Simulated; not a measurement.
# 1T (CdI2-type) ZrS₂

All values below come from PBE-D3(BJ) (plane waves, PAW).

Run with plane-wave cutoff 500 eV, 12×12×6 k mesh (along the axes of the cell as run), Fermi–Dirac smearing 0.05 eV, scalar-relativistic PAW data made under PBE.

Cell (relaxed at this level):

```cif
data_S2Zr
_chemical_formula_sum 'Zr1 S2'
_space_group_name_H-M_alt 'P-3m1'
_space_group_IT_number 164
_space_group_name_Hall '-P 3 2"'
_cell_length_a 3.63456
_cell_length_b 3.63456
_cell_length_c 5.72005
_cell_angle_alpha 90.000
_cell_angle_beta 90.000
_cell_angle_gamma 120.000
loop_
_atom_site_label
_atom_site_type_symbol
_atom_site_symmetry_multiplicity
_atom_site_Wyckoff_symbol
_atom_site_fract_x
_atom_site_fract_y
_atom_site_fract_z
_atom_site_occupancy
Zr1 Zr 1 a 0.00000 0.00000 0.00000 1
S1 S 2 d 0.33333 0.66667 0.25534 1
```

For 1T (CdI2-type) ZrS₂, the equilibrium volume per atom is 21.81 Å³/atom, the lattice parameter a is 3.635 Å and the c axis length is 5.720 Å.

Measured, for comparison: lattice constant a 3.662 Å (temperature not stated, not corrected to a static lattice; as tabulated in Björkman (2014), arXiv:1406.2436); lattice parameter c 5.805 Å (temperature not stated, zero-point anharmonic expansion removed (computed with revB86b-DF2); no thermal correction; as tabulated in Björkman (2014), arXiv:1406.2436). Computed (rounded) less measured: lattice constant a -0.7 %, lattice parameter c -1.5 %. A static lattice is as a rule a little smaller and stiffer than an uncorrected measurement, which narrows the difference in the lattice constant a and would widen misses of the other sign.

It cost roughly 30 core-seconds of CPU time.

The program is a first-principles code.
